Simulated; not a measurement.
We consider cubic ReO3, described by PBE-D4 (PAW).

Settings: plane-wave cutoff 520 eV, 14×14×14 k mesh, Fermi–Dirac smearing 0.05 eV, no spin polarisation, scalar-relativistic PAW data made under PBE.

Energies at three volumes about the minimum:

```csv
V (Å³/atom),E − E_lowest (meV/atom)
13.034,4.28
13.300,0.00
13.566,3.99
```

Problem. Fit a parabola by hand: where is the minimum, what lattice constant follows, and what is the bulk modulus?

Solution. Slopes: (0.00 − 4.28)/(13.300 − 13.034) = -16.090 and (3.99 − 0.00)/(13.566 − 13.300) = 15.000 meV/Å³. Curvature E″ = 2 × (15.000 − (-16.090))/(13.566 − 13.034) = 116.880 meV/Å⁶. From the middle of the first interval, the slope vanishes at V0 = 13.1670 − (-16.090)/116.880 = 13.305 Å³/atom. B = V0 E″ = 13.305 × 116.880 meV/Å³ × 0.1602 GPa per meV/Å³ = 249 GPa. With 4 atoms in the cube, a = (4 × 13.305)^(1/3) = 3.761 Å. The full Birch–Murnaghan fit to all volumes gives V0 = 13.300 Å³/atom and B0 = 249 GPa.

Measured, for comparison: lattice constant a 3.750 Å (12 K, zero-point motion not removed; as tabulated in Božin et al. (2012), arXiv:1206.7116).
